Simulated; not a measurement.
## Data sheet: LaPt₂ (DFT)

LaPt₂:
```cif
data_La2Pt4
_chemical_formula_sum 'Pt4 La2'
_space_group_name_H-M_alt 'P 1'
_space_group_IT_number 1
_cell_length_a 5.53138
_cell_length_b 5.53138
_cell_length_c 5.53138
_cell_angle_alpha 60.000
_cell_angle_beta 60.000
_cell_angle_gamma 60.000
loop_
_space_group_symop_operation_xyz
  'x, y, z'
loop_
_atom_site_label
_atom_site_type_symbol
_atom_site_fract_x
_atom_site_fract_y
_atom_site_fract_z
_atom_site_occupancy
Pt1 Pt 0.12500 0.12500 0.12500 1
Pt2 Pt 0.62500 0.12500 0.12500 1
Pt3 Pt 0.12500 0.12500 0.62500 1
Pt4 Pt 0.12500 0.62500 0.12500 1
La1 La 0.50000 0.50000 0.50000 1
La2 La 0.75000 0.75000 0.75000 1
```

Space group Fd-3m (No. 227), cubic Laves (MgCu2 type); conventional cell a = b = c = 7.823 Å, α = β = γ = 90.00°.

Method: DFT-r²SCAN with PAW potentials. Structure relaxed to zero pressure with the same functional. Other levels are named where they apply.

### Cell and energy

```
Property                                                      Result
-----------------------------------------------------  -------------
Volume per atom                                             19.95 Å³
Density                                                  14.68 g/cm³
Formation energy from the elements (no fitted shifts)  -1.16 eV/atom
```

### Electronic structure

```
Quantity                                                                    Result
------------------------------------  --------------------------------------------
Electronic character                                             metallic (no gap)
Density of states at the Fermi level  0.28 states/eV per atom (mean over ±0.08 eV)
Gap with spin–orbit coupling                                       none (metallic)
```

### Mechanics

```
Quantity                              Value
----------------------------------  -------
Bulk modulus (Birch–Murnaghan fit)  156 GPa
Pressure derivative B′                  4.8
```

### Charges

```
Quantity                     Result
-------------  --------------------
Bader charges  Pt -0.77, La +1.53 e
```

Measured values beside these (the calculation is for a static lattice, so differences also hold thermal and zero-point effects unless the basis says static lattice):

| quantity | measured | r²SCAN | basis and source |
|---|---|---|---|
| ΔH_f (eV/atom) | -0.93 | -1.16 | room temperature; 298 K; as given in Amanda Wang, Ryan Kingsbury, Matthew McDermott et al., Scientific Reports (2021), doi:10.1038/s41598-021-94550-5 |

The workflow started from an entry of the Crystallography Open Database (COD). Its standing as an ambient phase is unchecked. The r²SCAN relaxation kept the symmetry of its start; whether a distortion lowers the energy is not shown. The run is not spin-polarised. The references are the lowest solids computed at this level, not always the standard phases. Spin–orbit coupling is left out wherever it is not named.

Potentials: the later of the program's two PAW sets.
